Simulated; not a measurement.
ZrSi₂ in space group Cmcm (No. 63; Si on 4c, Si on 4c, Zr on 4c), PBE (plane waves, PAW), all energies at zero smearing, with the estimated change up to a 700 eV cutoff added, with one set of potentials and settings (totals compare only within such a set). Cell of 6 atoms (4 Si, 2 Zr): -10914.904 eV.

| element | reference phase | E (eV/atom) |
|---|---|---|
| Si | Fd-3m, 2 atoms in the cell | -635.8096 |
| Zr | P6_3/mmc, 2 atoms in the cell | -4183.8362 |

Formation energy per atom, worked out: (-10914.904 − 4×(-635.8096) − 2×(-4183.8362))/6 = -0.666 eV/atom (-64 kJ per mol of atoms), at 0 K, without zero-point energy or fitted corrections.

Measured, for comparison: ΔH_f (eV/atom) -0.62 [room temperature; 298 K; as given in Amanda Wang, Ryan Kingsbury, Matthew McDermott et al., Scientific Reports (2021), doi:10.1038/s41598-021-94550-5] against -0.67. The calculation is for a static lattice.

The cell was relaxed with PBE under the symmetry of its start. The run is not spin-polarised. The references are the lowest solids computed at this level, not always the standard phases.

Potentials: the later of the program's two PAW sets.
